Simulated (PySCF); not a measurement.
For rock-salt MgS, MP2 in PySCF (GTH pseudopotentials, Gaussian basis) gives:

```
Property                   Value
------------------  ------------
lattice constant a       5.179 Å
bulk modulus            85.5 GPa
cohesive energy     4.37 eV/atom
```

What does CCSD (GTH pseudopotentials, Gaussian basis; PySCF) give for the same quantities?


- lattice constant a: 5.198 Å (grows by 0.4 %)
- bulk modulus: 82.4 GPa (decreases by 3.6 %)
- cohesive energy: 3.99 eV/atom (drops by 0.38 eV/atom)

For comparison: lattice constant a 5.188 Å (measured, corrected for zero-point motion; as tabulated in Goldzak et al. (2022), arXiv:2208.04865); bulk modulus 81 GPa (measured, corrected for zero-point motion; as tabulated in Goldzak et al. (2022), arXiv:2208.04865); cohesive energy 4.04 eV/atom (measured, corrected for zero-point motion; as tabulated in Goldzak et al. (2022), arXiv:2208.04865).

Changes are worked out from the printed values. Each lattice constant is uncertain by at least 0.02 Å and each bulk modulus by at least 3 % (k mesh, basis and scatter against published values), so the changes in these two are about as large as the uncertainty.

Unless a cell is named, each level is at its own relaxed cell (MP2 17.36, CCSD 17.55 Å³/atom).
